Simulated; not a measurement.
# Li2− (quartet): one geometry, many settings at distance Li1–Li2 = 3.251 Å

What do other methods and options give for Li2− (quartet) at this geometry, and how long do they take?

Program: an electronic-structure code, Gaussian basis. Level of theory: the settings change from run to run. These are calculated values, not measurements.

32 further runs of the same task are left out: 17 for a known fault of the program, 11 that didn't finish, 4 set aside as unsound or not needed.

## Step 1: The geometry

The geometry derives from a PBE0/def2-TZVPD stationary point (not a proven minimum). One bond is set to the value named and the two fragments are kept rigid.

2 atoms, charge -1, spin multiplicity 4.

Atoms are counted from 1 here; the program's logs count them from 0.

No contacts short enough for the rule that draws bonds.

Geometry (Å):

```xyz
2
charge -1, multiplicity 4
Li    0.00000    0.00000    0.00000
Li    0.00000    0.00000    3.25080
```

## Step 2: CASSCF(3,7)/def2-TZVP

Input file in.yaml:

```yaml
crystal:
  periodic: [false, false, false]
  atoms:
    - {symbol: Li, position_ang: [0.000000, 0.000000, 0.000000]}
    - {symbol: Li, position_ang: [0.000000, 0.000000, 3.250800]}
basis:
  gaussian: {orbitals: def2-TZVP}
total_charge: -1
magnetization: {spin_polarized: false, initial_magnetization: 3}
correlation: {active_space: {window: {electrons: 3, orbitals: 7}}}
scf: {lower_state_search: light}
```

Started as:

```bash
dft run in.yaml --threads 1 --pin off --events-out ev --progress --plain --max-ram 2393MiB
```

Log:

```text
Functional definition: HF
  name "HF"
  cite "Fock, Z. Phys. 61, 126 (1930) doi:10.1007/BF01340294"
  parent pbe
  exchange = exact_x
  correlation = 0
304 factors; integrals over basis functions are off by at most 1.7e-4 eV
mean field evaluation 1: about -403.7771 eV, gradient 1.6e0 eV
mean field evaluation 2: about -403.7892 eV, gradient 1.7e0 eV
mean field evaluation 4: about -403.8697 eV, gradient 1.2e-1 eV
mean field evaluation 8: about -403.8666 eV, gradient 1.1e-6 eV
mean field evaluation 16: about -404.0188 eV, gradient 4.8e-1 eV
mean field evaluation 32: about -404.1005 eV, gradient 1.3e-6 eV
mean field evaluation 64: about -404.0119 eV, gradient 7.4e-1 eV
mean field -404.10051232 eV, -14.8504199185 hartree, gradient 3.8e-6 eV, S^2 3.750000; 9 other end points of the search recorded, 0 dependent functions left out
reference -404.10051232 eV, -14.8504199185 hartree; 5, 2 occupied and 23, 26 virtual orbitals, 304 factors
state -404.13496126 eV, -14.8516858936 hartree
Total energy: -404.13496126 eV, -14.8516858936 hartree
```

Wall time 0.3 s (1 thread of Arm Neoverse V1, shared host).

From the report: 35 determinants; active occupations 1.00, 0.99, 0.99, 0.00, 0.00, 0.00, 0.00.

## Step 3: MRCISD+Q(relaxed)(3,4)/cc-pVDZ

Input file in.yaml:

```yaml
crystal:
  periodic: [false, false, false]
  atoms:
    - {symbol: Li, position_ang: [0.000000, 0.000000, 0.000000]}
    - {symbol: Li, position_ang: [0.000000, 0.000000, 3.250800]}
basis:
  gaussian: {orbitals: cc-pVDZ, fitting: {mean_field: def2-universal-jkfit}}
total_charge: -1
magnetization: {spin_polarized: false, initial_magnetization: 3}
correlation: {method: fic_mrcisd_q_relaxed, electrons: outside_noble_gas, active_space: {window: {electrons: 3, orbitals: 4}}}
```

Same command.

Log:

```text
Functional definition: HF
  name "HF"
  cite "Fock, Z. Phys. 61, 126 (1930) doi:10.1007/BF01340294"
  parent pbe
  exchange = exact_x
  correlation = 0
102 factors; integrals over basis functions are off by at most 2.2e-1 eV
mean field evaluation 1: about -403.7896 eV, gradient 3.1e0 eV
mean field evaluation 2: about -404.2997 eV, gradient 6.9e-1 eV
mean field evaluation 4: about -404.3292 eV, gradient 1.1e-2 eV
mean field evaluation 8: about -404.4534 eV, gradient 5.0e-1 eV
mean field evaluation 16: about -403.7896 eV, gradient 3.1e0 eV
mean field evaluation 32: about -404.4364 eV, gradient 1.0e0 eV
mean field -404.52583048 eV, -14.8660500726 hartree, gradient 1.3e-6 eV, S^2 3.750000; 9 other end points of the search recorded, 0 dependent functions left out
reference -404.52583048 eV, -14.8660500726 hartree; 5, 2 occupied and 23, 26 virtual orbitals, 102 factors
state -404.52583048 eV, -14.8660500726 hartree
contracted CI cycle   1: correlation 0.00000000 eV, 0.0000000000 hartree, residual 1.17e0 eV
contracted CI cycle   2: correlation -0.13585672 eV, -0.0049926423 hartree, residual 3.19e-1 eV
contracted CI cycle   3: correlation -0.14771225 eV, -0.0054283252 hartree, residual 1.19e-1 eV
contracted CI cycle   4: correlation -0.14942934 eV, -0.0054914271 hartree, residual 5.86e-2 eV
contracted CI cycle   5: correlation -0.14987828 eV, -0.0055079251 hartree, residual 2.69e-2 eV
contracted CI cycle   6: correlation -0.14998639 eV, -0.0055118982 hartree, residual 1.39e-2 eV
contracted CI cycle   7: correlation -0.15000896 eV, -0.0055127276 hartree, residual 5.97e-3 eV
contracted CI cycle   8: correlation -0.15001345 eV, -0.0055128928 hartree, residual 2.62e-3 eV
contracted CI cycle   9: correlation -0.15001422 eV, -0.0055129209 hartree, residual 9.05e-4 eV
contracted CI cycle  10: correlation -0.15001431 eV, -0.0055129242 hartree, residual 2.82e-4 eV
state -404.52583048 eV, -14.8660500726 hartree; corrected -404.67917361 eV, -14.8716853287 hartree
WARN: 1 active orbitals are nearly empty or full. The corrections depend on them more than the energy does, and are more stable in an active space without them
Total energy: -404.67917361 eV, -14.8716853287 hartree
```

It took 0.42 s on 1 thread of Arm Neoverse V1, shared host.

From the report: 1 determinant; active occupations 1.00, 1.00, 1.00, 0.00. The report marks this result as in doubt.

## Step 4: NEVPT2(5,7)/def2-SVPD

Input file in.yaml:

```yaml
crystal:
  periodic: [false, false, false]
  atoms:
    - {symbol: Li, position_ang: [0.000000, 0.000000, 0.000000]}
    - {symbol: Li, position_ang: [0.000000, 0.000000, 3.250800]}
basis:
  gaussian: {orbitals: def2-SVPD}
total_charge: -1
magnetization: {spin_polarized: false, initial_magnetization: 3}
correlation: {method: sc_nevpt2, electrons: all, active_space: {window: {electrons: 5, orbitals: 7}, states: [{multiplicity: 4, weights: [1, 0.5]}], root: 1}}
output: {forces: true}
```

Same command.

Log:

```text
Functional definition: HF
  name "HF"
  cite "Fock, Z. Phys. 61, 126 (1930) doi:10.1007/BF01340294"
  parent pbe
  exchange = exact_x
  correlation = 0
544 factors; integrals over basis functions are off by at most 8.6e-8 eV
mean field evaluation 1: about -403.5107 eV, gradient 2.9e0 eV
mean field evaluation 2: about -403.5120 eV, gradient 2.9e0 eV
mean field evaluation 4: about -403.9592 eV, gradient 1.5e-1 eV
mean field evaluation 8: about -403.9609 eV, gradient 9.8e-7 eV
mean field evaluation 16: about -403.9614 eV, gradient 3.2e-2 eV
mean field evaluation 32: about -403.9615 eV, gradient 5.2e-5 eV
mean field evaluation 64: about -403.2724 eV, gradient 2.1e-6 eV
mean field evaluation 96: about -403.2616 eV, gradient 5.5e-1 eV
mean field -404.17119194 eV, -14.8530173466 hartree, gradient 4.4e-6 eV, S^2 3.750000; 14 other end points of the search recorded, 0 dependent functions left out
reference -404.17119194 eV, -14.8530173466 hartree; 5, 2 occupied and 19, 22 virtual orbitals, 544 factors
state -404.17869827 eV, -14.8532931994 hartree
state -404.10940191 eV, -14.8507466051 hartree
state -404.17869827 eV, -14.8532931994 hartree; corrected -404.32709458 eV, -14.8587466631 hartree
state -404.10940191 eV, -14.8507466051 hartree; corrected -404.27352522 eV, -14.8567780255 hartree
state -404.19717068 eV, -14.8539720478 hartree
state -404.07217571 eV, -14.8493785672 hartree
state -404.19717068 eV, -14.8539720478 hartree; corrected -404.32746207 eV, -14.8587601682 hartree
state -404.07217571 eV, -14.8493785672 hartree; corrected -404.22484272 eV, -14.8549889764 hartree
state -404.17869827 eV, -14.8532931994 hartree; corrected -404.32709458 eV, -14.8587466631 hartree
state -404.10940191 eV, -14.8507466051 hartree; corrected -404.27352522 eV, -14.8567780255 hartree
the orbitals are reached from a further start. From the first start the search ends at -404.15550569 eV, -14.8524408876 hartree
WARN: 1 active orbitals are nearly empty or full. The corrections depend on them more than the energy does, and are more stable in an active space without them
the calculation of the forces begins
Total energy: -404.27352522 eV, -14.8567780255 hartree
Atom 0 at     0.000000     0.000000     0.000000 Å, force     0.000000     0.000000    -0.091346 eV/Å
Atom 1 at     0.000000     0.000000     3.250800 Å, force    -0.000000    -0.000000     0.091346 eV/Å
Dipole moment:     0.000000    -0.000000     0.029781 e Å
```

Run time: 4.3 s. Hardware: 1 thread of Arm Neoverse V1, shared host.

From the report: 115 determinants; active occupations (of the averaged states) 2.00, 1.00, 0.98, 0.68, 0.32, 0.02, 0.00. The report marks this result as in doubt.

## Step 5: CCSDT on UHF/x2c-TZVPPall

Input file in.yaml:

```yaml
crystal:
  periodic: [false, false, false]
  atoms:
    - {symbol: Li, position_ang: [0.000000, 0.000000, 0.000000]}
    - {symbol: Li, position_ang: [0.000000, 0.000000, 3.250800]}
basis:
  gaussian: {orbitals: x2c-TZVPPall}
total_charge: -1
magnetization: {spin_polarized: true, initial_magnetization: 3}
correlation: {method: ccsdt, electrons: all}
accuracy: high
```

Launched as before.

Log:

```text
Functional definition: HF
  name "HF"
  cite "Fock, Z. Phys. 61, 126 (1930) doi:10.1007/BF01340294"
  parent pbe
  exchange = exact_x
  correlation = 0
614 factors; integrals over basis functions are off by at most 2.8e-9 eV
mean field evaluation 1: about -403.8376 eV, gradient 1.6e0 eV
mean field evaluation 2: about -403.8764 eV, gradient 1.6e0 eV
mean field evaluation 4: about -403.9415 eV, gradient 1.1e-1 eV
mean field evaluation 8: about -403.9417 eV, gradient 2.9e-2 eV
mean field evaluation 16: about -403.9417 eV, gradient 1.3e-5 eV
mean field evaluation 32: about -404.2140 eV, gradient 7.1e-2 eV
mean field evaluation 64: about -403.9417 eV, gradient 4.7e-6 eV
mean field evaluation 96: about -404.2140 eV, gradient 6.6e-2 eV
mean field evaluation 128: about -404.2249 eV, gradient 4.0e-1 eV
mean field evaluation 160: about -402.5583 eV, gradient 3.5e-3 eV
mean field evaluation 192: about -401.7208 eV, gradient 1.8e-3 eV
mean field evaluation 224: about -401.2301 eV, gradient 1.5e0 eV
mean field evaluation 256: about -402.5572 eV, gradient 1.7e-1 eV
mean field evaluation 288: about -402.3453 eV, gradient 7.7e-4 eV
mean field evaluation 320: about -401.2813 eV, gradient 1.6e0 eV
mean field evaluation 352: about -401.7206 eV, gradient 4.8e-2 eV
mean field evaluation 384: about -400.9357 eV, gradient 5.0e-4 eV
mean field evaluation 416: about -400.6436 eV, gradient 1.2e-1 eV
mean field evaluation 448: about -402.5583 eV, gradient 3.3e-3 eV
mean field evaluation 480: about -402.3504 eV, gradient 6.9e-4 eV
mean field evaluation 512: about -401.0216 eV, gradient 1.8e-1 eV
mean field evaluation 544: about -400.9357 eV, gradient 2.0e-4 eV
mean field evaluation 576: about -400.7449 eV, gradient 2.6e-3 eV
mean field evaluation 608: about -401.9297 eV, gradient 3.8e0 eV
mean field -404.21471984 eV, -14.8546169675 hartree, gradient 8.7e-9 eV, S^2 3.750012; 19 other end points of the search recorded, 0 dependent functions left out
determinant -404.21471984 eV, -14.8546169675 hartree, with singles and doubles -406.28771067 eV, -14.9307979756 hartree
determinant -403.94170113 eV, -14.8445837150 hartree, with singles and doubles -406.19992642 eV, -14.9275719637 hartree
determinant -402.55828229 eV, -14.7937440103 hartree, with singles and doubles -404.94641756 eV, -14.8815063629 hartree
determinant -402.35041737 eV, -14.7861051153 hartree, with singles and doubles -404.94776737 eV, -14.8815559675 hartree
determinant -402.34529074 eV, -14.7859167153 hartree, with singles and doubles -404.98050644 eV, -14.8827591059 hartree
determinant -401.72083902 eV, -14.7629685378 hartree, with singles and doubles -403.82507320 eV, -14.8402977177 hartree
determinant -401.02205523 eV, -14.7372887071 hartree, with singles and doubles -403.30647884 eV, -14.8212397263 hartree
determinant -400.93573914 eV, -14.7341166493 hartree, with singles and doubles -403.21842843 eV, -14.8180039336 hartree
determinant -400.87064447 eV, -14.7317244645 hartree, with singles and doubles -403.67047021 eV, -14.8346161626 hartree
determinant -400.74485334 eV, -14.7271017255 hartree, with singles and doubles -403.05594624 eV, -14.8120328233 hartree
determinant -404.21471984 eV, -14.8546169675 hartree, with singles and doubles -406.28701396 eV, -14.9307723720 hartree
determinant -403.94170113 eV, -14.8445837150 hartree, with singles and doubles -406.19565404 eV, -14.9274149568 hartree
determinant -402.55828229 eV, -14.7937440103 hartree, with singles and doubles -404.94058217 eV, -14.8812919162 hartree
determinant -402.35041737 eV, -14.7861051153 hartree, with singles and doubles -404.92961428 eV, -14.8808888537 hartree
determinant -402.34529074 eV, -14.7859167153 hartree, with singles and doubles -404.97009822 eV, -14.8823766109 hartree
determinant -401.72083902 eV, -14.7629685378 hartree, with singles and doubles -403.81957057 eV, -14.8400954998 hartree
determinant -401.02205523 eV, -14.7372887071 hartree, with singles and doubles -403.29958899 eV, -14.8209865291 hartree
determinant -400.93573914 eV, -14.7341166493 hartree, with singles and doubles -403.21621007 eV, -14.8179224104 hartree
determinant -400.74485334 eV, -14.7271017255 hartree, with singles and doubles -403.04962227 eV, -14.8118004215 hartree
determinant -404.21471984 eV, -14.8546169675 hartree, with singles and doubles -406.28710130 eV, -14.9307755816 hartree
determinant -403.94170113 eV, -14.8445837150 hartree, with singles and doubles -406.19602233 eV, -14.9274284911 hartree
reference -404.21471984 eV, -14.8546169675 hartree; 5, 2 occupied and 33, 36 virtual orbitals, 614 factors
second order -1.75996573 eV of doubles, -0.00000000 eV of singles
cycle   1  -2.00136637 eV  change   -2.4e-1 eV  update   3.1e-2
cycle   2  -2.08807252 eV  change   -8.7e-2 eV  update   1.7e-2
cycle   3  -2.07027747 eV  change    1.8e-2 eV  update   6.1e-3
cycle   4  -2.07625751 eV  change   -6.0e-3 eV  update   3.2e-3
cycle   5  -2.07591356 eV  change    3.4e-4 eV  update   1.2e-3
cycle   6  -2.07582060 eV  change    9.3e-5 eV  update   5.1e-4
cycle   7  -2.07596321 eV  change   -1.4e-4 eV  update   1.9e-4
cycle   8  -2.07594771 eV  change    1.6e-5 eV  update   3.7e-5
cycle   9  -2.07595323 eV  change   -5.5e-6 eV  update   1.2e-5
cycle  10  -2.07595286 eV  change    3.7e-7 eV  update   4.0e-6
cycle  11  -2.07595369 eV  change   -8.3e-7 eV  update   1.6e-6
cycle  12  -2.07595322 eV  change    4.7e-7 eV  update   4.2e-7
cycle  13  -2.07595315 eV  change    7.0e-8 eV  update   1.7e-7
cycle  14  -2.07595314 eV  change    1.1e-8 eV  update   7.7e-8
cycle  15  -2.07595316 eV  change   -1.6e-8 eV  update   2.9e-8
cycle  16  -2.07595316 eV  change   -3.2e-9 eV  update   9.7e-9
cycle  17  -2.07595316 eV  change   -4.1e-9 eV  update   7.0e-9
cycle  18  -2.07595317 eV  change   -3.9e-9 eV  update   4.2e-9
cycle  19  -2.07595317 eV  change  -6.3e-10 eV  update   2.1e-9
cycle  20  -2.07595317 eV  change  -3.2e-10 eV  update   1.3e-9
cycle  21  -2.07595317 eV  change  -2.4e-10 eV  update  5.8e-10
Total energy: -406.29067301 eV, -14.9309068394 hartree
Relativity: scalar
```

Wall time 9.5 s (1 thread of Arm Neoverse V1, shared host).

From the report: ⟨S²⟩ of the determinant 3.750 (pure quartet: 3.75); correlation -2.0760 eV; T1 0.005; largest double amplitude 0.05.

(Continued in part 2 of 2.)
